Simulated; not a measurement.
# C4H3S radical: a spread of methods and bases, part 2 of 2

Gaussian basis; the settings change from run to run.

## 6. LC-wPBE/def2-SVPD

This run has restricted open-shell orbitals, coordinates scaled by 1.05, a point charge of 0.50 e beside it.

Contents of in.yaml:

```yaml
crystal:
  periodic: [false, false, false]
  atoms:
    - {symbol: C, position_ang: [-1.047024, 0.488741, 0.462846]}
    - {symbol: C, position_ang: [0.377945, 0.777692, 0.706636]}
    - {symbol: C, position_ang: [1.185856, -0.091444, -0.101402]}
    - {symbol: S, position_ang: [0.194791, -1.200292, -1.102788]}
    - {symbol: C, position_ang: [-1.360032, -0.528838, -0.464809]}
    - {symbol: H, position_ang: [0.785679, 1.561309, 1.418475]}
    - {symbol: H, position_ang: [2.317514, -0.137084, -0.159744]}
    - {symbol: H, position_ang: [-2.358027, -0.929933, -0.817699]}
basis:
  gaussian: {orbitals: def2-SVPD, point_charges: [{charge: 0.50, position_ang: [6.694, -0.876, -0.714]}]}
magnetization: {spin_polarized: false, initial_magnetization: 1}
hamiltonian: {xc: {name: LC-wPBE}}
output: {forces: true}
```

Run with:

```console
$ dft run in.yaml --threads 4 --pin off --events-out ev --progress --plain --max-ram 10444MiB
```

The program printed, shortened:

```text
Functional definition: LC-wPBE
  name "LC-wPBE"
  cite "Vydrov & Scuseria, J. Chem. Phys. 125, 234109 (2006) doi:10.1063/1.2409292"
  cite "Heyd & Scuseria, J. Chem. Phys. 120, 7274 (2004) doi:10.1063/1.1668634"
  cite "Ernzerhof & Perdew, J. Chem. Phys. 109, 3313 (1998) doi:10.1063/1.476928"
  cite "Perdew, Burke & Ernzerhof, Phys. Rev. Lett. 77, 3865 (1996) doi:10.1103/PhysRevLett.77.3865"
  parent pbe
[...]
1138 factors; their error is unknown
528 factors; integrals over basis functions are off by at most 2.8e-5 eV
[...]
mean field -15016.06296739 eV, -551.8301357985 hartree, gradient 3.9e-5 eV, S^2 0.750000; 0 other end points of the search recorded, 0 dependent functions left out
[...]
reference -15016.06296740 eV, -551.8301357989 hartree; 22, 21 occupied and 109, 110 virtual orbitals, 1138 factors
Total energy: -15016.06296740 eV, -551.8301357989 hartree
Atom 0 at    -1.047024     0.488741     0.462846 Å, force     1.455877    -2.071935    -1.919870 eV/Å
Atom 1 at     0.377945     0.777692     0.706636 Å, force     0.287646    -1.615722    -1.483388 eV/Å
Atom 2 at     1.185856    -0.091444    -0.101402 Å, force    -1.783824     0.876278     0.830444 eV/Å
Atom 3 at     0.194791    -1.200292    -1.102788 Å, force    -0.600795     1.911399     1.759911 eV/Å
Atom 4 at    -1.360032    -0.528838    -0.464809 Å, force     1.402392     1.348638     1.215554 eV/Å
Atom 5 at     0.785679     1.561309     1.418475 Å, force    -0.564629    -1.040642    -0.945506 eV/Å
Atom 6 at     2.317514    -0.137084    -0.159744 Å, force    -1.531754     0.062374     0.076134 eV/Å
Atom 7 at    -2.358027    -0.929933    -0.817699 Å, force     1.320370     0.534975     0.470550 eV/Å
Dipole moment:     0.001176     0.026746     0.022372 e Å
```

Wall time 2.6 s (4 threads of Arm Neoverse V2, shared host).

Largest force 3.178 eV/Å, dipole 0.17 D.

## 7. revPBE/x2c-TZVPPall

Options: density fitting with cc-pVTZ-jkfit.

Contents of in.yaml:

```yaml
crystal:
  periodic: [false, false, false]
  atoms:
    - {symbol: C, position_ang: [-0.997166, 0.465468, 0.440806]}
    - {symbol: C, position_ang: [0.359948, 0.740659, 0.672986]}
    - {symbol: C, position_ang: [1.129387, -0.087089, -0.096574]}
    - {symbol: S, position_ang: [0.185515, -1.143135, -1.050274]}
    - {symbol: C, position_ang: [-1.295269, -0.503655, -0.442675]}
    - {symbol: H, position_ang: [0.748265, 1.486961, 1.350928]}
    - {symbol: H, position_ang: [2.207156, -0.130556, -0.152137]}
    - {symbol: H, position_ang: [-2.245740, -0.885650, -0.778761]}
basis:
  gaussian: {orbitals: x2c-TZVPPall, fitting: {mean_field: cc-pVTZ-jkfit}}
magnetization: {spin_polarized: true, initial_magnetization: 1}
hamiltonian: {xc: {name: revPBE}}
output: {forces: true}
```

Launched as before.

The program printed, shortened:

```text
Functional definition: revPBE
  name "revPBE"
  cite "Zhang & Yang, Phys. Rev. Lett. 80, 890 (1998) doi:10.1103/PhysRevLett.80.890"
  cite "Perdew, Burke & Ernzerhof, Phys. Rev. Lett. 77, 3865 (1996) doi:10.1103/PhysRevLett.77.3865"
[...]
527 factors; integrals over basis functions are off by at most 1.3e0 eV
[...]
mean field -15059.75571247 eV, -553.4358145641 hartree, gradient 2.6e-5 eV, S^2 0.756649; 0 other end points of the search recorded, 0 dependent functions left out
[...]
reference -15059.75575845 eV, -553.4358162541 hartree; 22, 21 occupied and 186, 187 virtual orbitals, 527 factors
Total energy: -15059.75575845 eV, -553.4358162541 hartree
Relativity: scalar
Atom 0 at    -0.997166     0.465468     0.440806 Å, force    -0.239089     0.425810     0.393415 eV/Å
Atom 1 at     0.359948     0.740659     0.672986 Å, force    -0.112700     0.435620     0.400907 eV/Å
Atom 2 at     1.129387    -0.087089    -0.096574 Å, force     0.534441    -0.106067    -0.105233 eV/Å
Atom 3 at     0.185515    -1.143135    -1.050274 Å, force     0.192623    -0.602967    -0.554904 eV/Å
Atom 4 at    -1.295269    -0.503655    -0.442675 Å, force    -0.518780    -0.207606    -0.182776 eV/Å
Atom 5 at     0.748265     1.486961     1.350928 Å, force     0.098036     0.184733     0.167971 eV/Å
Atom 6 at     2.207156    -0.130556    -0.152137 Å, force     0.260167    -0.021741    -0.023848 eV/Å
Atom 7 at    -2.245740    -0.885650    -0.778761 Å, force    -0.214698    -0.107781    -0.095533 eV/Å
Dipole moment:     0.123068    -0.030400    -0.029680 e Å
```

Run time: 2.6 s. Hardware: 4 threads of Arm Neoverse V2, shared host.

Largest force 0.842 eV/Å, dipole 0.63 D, ⟨S²⟩ 0.757.

## 8. RPBE/aug-cc-pVDZ

Options: atoms shaken by 0.08 Å, high accuracy, the search for lower states set to full.

Contents of in.yaml:

```yaml
crystal:
  periodic: [false, false, false]
  atoms:
    - {symbol: C, position_ang: [-0.949926, 0.547333, 0.329289]}
    - {symbol: C, position_ang: [0.313142, 0.775308, 0.605008]}
    - {symbol: C, position_ang: [1.071627, -0.117198, -0.025354]}
    - {symbol: S, position_ang: [0.242269, -1.192758, -0.898025]}
    - {symbol: C, position_ang: [-1.245781, -0.479195, -0.388549]}
    - {symbol: H, position_ang: [0.839733, 1.398952, 1.480823]}
    - {symbol: H, position_ang: [2.178191, -0.126234, -0.084901]}
    - {symbol: H, position_ang: [-2.251037, -0.735800, -0.885682]}
basis:
  gaussian: {orbitals: aug-cc-pVDZ}
magnetization: {spin_polarized: true, initial_magnetization: 1}
hamiltonian: {xc: {name: RPBE}}
accuracy: high
scf: {lower_state_search: full}
```

The command is unchanged.

The program printed, shortened:

```text
Functional definition: RPBE
  name "RPBE"
  cite "Hammer, Hansen & Nørskov, Phys. Rev. B 59, 7413 (1999) doi:10.1103/PhysRevB.59.7413"
  cite "Perdew, Burke & Ernzerhof, Phys. Rev. Lett. 77, 3865 (1996) doi:10.1103/PhysRevLett.77.3865"
[...]
2795 factors; integrals over basis functions are off by at most 3.6e-9 eV
[...]
mean field -15028.30195488 eV, -552.2799102930 hartree, gradient 6.3e-8 eV, S^2 0.755667; 3 other end points of the search recorded, 0 dependent functions left out
reference -15028.30196203 eV, -552.2799105557 hartree; 22, 21 occupied and 124, 125 virtual orbitals, 2795 factors
Total energy: -15028.30196203 eV, -552.2799105557 hartree
```

It took 16 s on 4 threads of Arm Neoverse V2, shared host; peak memory 0.69 GiB.

⟨S²⟩ 0.756.

## 9. HSE06/6-31G

Set apart from the defaults: density fitting with def2-universal-jkfit, D3(BJ) with three-body dispersion, high accuracy, the search for lower states set to off.

Contents of in.yaml:

```yaml
crystal:
  periodic: [false, false, false]
  atoms:
    - {symbol: C, position_ang: [-0.997166, 0.465468, 0.440806]}
    - {symbol: C, position_ang: [0.359948, 0.740659, 0.672986]}
    - {symbol: C, position_ang: [1.129387, -0.087089, -0.096574]}
    - {symbol: S, position_ang: [0.185515, -1.143135, -1.050274]}
    - {symbol: C, position_ang: [-1.295269, -0.503655, -0.442675]}
    - {symbol: H, position_ang: [0.748265, 1.486961, 1.350928]}
    - {symbol: H, position_ang: [2.207156, -0.130556, -0.152137]}
    - {symbol: H, position_ang: [-2.245740, -0.885650, -0.778761]}
basis:
  gaussian: {orbitals: 6-31G, fitting: {mean_field: def2-universal-jkfit}}
magnetization: {spin_polarized: true, initial_magnetization: 1}
hamiltonian: {xc: {name: HSE06}, dispersion: d3bjatm}
accuracy: high
scf: {lower_state_search: off}
```

Launched as before.

The program printed, shortened:

```text
Functional definition: HSE06
  name "HSE06"
  cite "Heyd, Scuseria & Ernzerhof, J. Chem. Phys. 118, 8207 (2003) doi:10.1063/1.1564060"
  cite "Krukau, Vydrov, Izmaylov & Scuseria, J. Chem. Phys. 125, 224106 (2006) doi:10.1063/1.2404663"
  cite "Heyd & Scuseria, J. Chem. Phys. 120, 7274 (2004) doi:10.1063/1.1668634"
  cite "Ernzerhof & Perdew, J. Chem. Phys. 109, 3313 (1998) doi:10.1063/1.476928"
  cite "Perdew, Burke & Ernzerhof, Phys. Rev. Lett. 77, 3865 (1996) doi:10.1103/PhysRevLett.77.3865"
  parent pbe
[...]
  # The whole range is PBE's own exchange, as in plane waves. The composition of these papers is wPBEh.
[...]
482 factors; integrals over basis functions are off by at most 3.4e-2 eV
482 factors; integrals over basis functions are off by at most 2.2e-10 eV
[...]
mean field -15017.38507208 eV, -551.8787222498 hartree, gradient 4.2e-8 eV, S^2 0.761373; 0 other end points of the search recorded, 0 dependent functions left out
reference -15017.38507443 eV, -551.8787223362 hartree; 22, 21 occupied and 33, 34 virtual orbitals, 482 factors
Total energy: -15017.52370365 eV, -551.8838168659 hartree
Checks for a lower state left out: stability, starts, cluster_reference, orbital_swaps, neighbouring_geometries, increment
```

Run time: 1.3 s. Hardware: 4 threads of Arm Neoverse V2, shared host.

⟨S²⟩ 0.761.

## 10. PBE-QIDH/6-31++G**

Edit in.yaml of step 9 so:

```diff
@@ -12,6 +12,4 @@
 basis:
-  gaussian: {orbitals: 6-31G, fitting: {mean_field: def2-universal-jkfit}}
+  gaussian: {orbitals: "6-31++G**"}
 magnetization: {spin_polarized: true, initial_magnetization: 1}
-hamiltonian: {xc: {name: HSE06}, dispersion: d3bjatm}
-accuracy: high
-scf: {lower_state_search: off}
+hamiltonian: {xc: {name: PBE-QIDH}}
```

Launched as before.

The program printed, shortened:

```text
Functional definition: PBE-QIDH
  name "PBE-QIDH"
  cite "Brémond, Sancho-García, Pérez-Jiménez & Adamo, J. Chem. Phys. 141, 031101 (2014) doi:10.1063/1.4890314"
  cite "Perdew, Burke & Ernzerhof, Phys. Rev. Lett. 77, 3865 (1996) doi:10.1103/PhysRevLett.77.3865"
[...]
1044 factors; integrals over basis functions are off by at most 1.3e-3 eV
[...]
mean field -15009.23266642 eV, -551.5791268676 hartree, gradient 8.6e-6 eV, S^2 0.806259; 2 other end points of the search recorded, 0 dependent functions left out
9 core orbitals not correlated: weight in the atoms' cores, before any rotation towards them, 1.000 or more for the frozen orbitals, at most 0.000 for the correlated occupied ones
reference -15009.23268946 eV, -551.5791277145 hartree; 13, 12 occupied and 95, 96 virtual orbitals, 1044 factors
second order -19.60010466 eV of doubles, -0.00000000 eV of singles
Total energy: -15015.76605768 eV, -551.8192245680 hartree
```

It took 4.2 s on 4 threads of Arm Neoverse V2, shared host.

⟨S²⟩ 0.806.

## 11. The runs in one table

| level | charge | multiplicity | geometry | functions | energy (eV) | time |
| --- | --- | --- | --- | --- | --- | --- |
| B97M-V/cc-pVDZ | 0 | 2 | shaken, point charge | 89 | -15014.690 | 8.5 s |
| revPBE/aug-pcseg-2 | 0 | 2 | shaken | 303 | -15023.984 | 7.5 s |
| rPW86-PBE/6-31G* | 1 | 1 | shaken | 85 | -15035.668 | 1.8 s |
| r2SCANh/pcseg-2 | 0 | 2 | relaxed | 196 | -15056.108 | 8.5 s |
| LC-wPBE/def2-SVPD | 0 | 2 | scaled, point charge | 131 | -15016.063 | 2.6 s |
| revPBE/x2c-TZVPPall | 0 | 2 | relaxed | 208 | -15059.756 | 2.6 s |
| RPBE/aug-cc-pVDZ | 0 | 2 | shaken | 146 | -15028.302 | 16 s |
| HSE06/6-31G | 0 | 2 | relaxed | 55 | -15017.524 | 1.3 s |
| PBE-QIDH/6-31++G** | 0 | 2 | relaxed | 117 | -15015.766 | 4.2 s |

## 12. Summary of results

This closing draws on all 2 parts.

| quantity | value |
| --- | --- |
| runs | 9 |
| quickest | HSE06/6-31G, 1.3 s |
| slowest | RPBE/aug-cc-pVDZ, 16 s |
| spread of total energies, same state and geometry | 44.0 eV |
| dipole, same state and geometry | 0.57 to 0.63 D |

**Reading.** Run time spans a factor of 12, from HSE06/6-31G to RPBE/aug-cc-pVDZ. The jobs differ in tasks and options as well as level. Total energies at one charge and spin differ by 44 eV between levels, so only differences within one level mean anything. Some of these runs are scalar-relativistic and others not, which shifts the totals of all-electron atoms past neon by several eV an atom and more; core potentials, where a basis has them, take the core out of the total altogether. At the PBE0-D4/def2-TZVP geometry and in the same state, the sound runs without point charges leave forces up to 0.84 eV/Å (revPBE/x2c-TZVPPall), against 15.3 eV/Å where the atoms were moved.
